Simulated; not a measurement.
# Data sheet: C (DFT)

C:
```yaml
crystal:
  lattice:
    - [0.00000, 1.77690, 1.77690]
    - [1.77690, 0.00000, 1.77690]
    - [1.77690, 1.77690, 0.00000]
  atoms:
    - { symbol: C, position: [0.50000, 0.50000, 0.50000] }
    - { symbol: C, position: [0.75000, 0.75000, 0.75000] }
```

Space group Fd-3m (No. 227), diamond; conventional cell a = b = c = 3.5538 Å, α = β = γ = 90.00°.

Method: the unnamed program at the PBEsol level (PAW). Geometry: relaxed at this level of theory. Other levels are named where they apply.

Cell and energy:

* **Volume per atom**: 5.61 Å³
* **Density**: 3.56 g/cm³

Electronic structure:

- Band gap = 4.03 eV (indirect)
- Valence-band maximum = at Γ
- Conduction-band minimum = on the Γ–X line, 73 % of the way from Γ (6 equivalent valleys)
- Smallest direct gap on the standard path = 5.57 eV

Mechanics:

Bulk modulus (Birch–Murnaghan fit): 450 GPa
Pressure derivative B′: 3.7
Elastic constants (relaxed ions, GPa): C11 = 1070, C12 = 140, C44 = 573
Mechanical stability: stable (all eigenvalues of C positive)
Hill bulk and shear moduli: 450 and 527 GPa
Young's modulus: 1140 GPa
Poisson's ratio: 0.08
Debye temperature from the elastic constants: 2230 K

Measured values beside these (the calculation is for a static lattice, so differences also hold thermal and zero-point effects unless the basis says static lattice):

| quantity | measured | PBEsol | basis and source |
|---|---|---|---|
| gap (eV) | 5.48 | 4.03 | 0 K or low temperature; as given in arXiv:1206.3780 |
| a (Å) | 3.553 | 3.554 | static lattice; 0 K; static lattice: zero-point anharmonic expansion removed; as given in Daniel Mejia-Rodriguez, S. B. Trickey, Physical review. B. (2018), arXiv:1807.09216 |
| B₀ (GPa) | 455 | 450 | static lattice; 0 K; 0 K value with the zero-point phonon effect removed; as given in Daniel Mejia-Rodriguez, S. B. Trickey, Physical review. B. (2018), arXiv:1807.09216 |
| G_Hill (GPa) | 534 | 527 | temperature not stated; as given in Cormac Toher, Corey Oses, Jose J. Plata et al., Physical Review Materials (2017), arXiv:1611.05714 |
| C11 (GPa) | 1080 | 1070 | 0 K or low temperature; as given in arXiv:2110.11888 |
| C12 (GPa) | 125 | 140 | 0 K or low temperature; as given in arXiv:2110.11888 |
| C44 (GPa) | 579 | 573 | 0 K or low temperature; as given in arXiv:2110.11888 |

Symmetry was held in the PBEsol relaxation.

Potentials: the later of the program's two PAW sets.
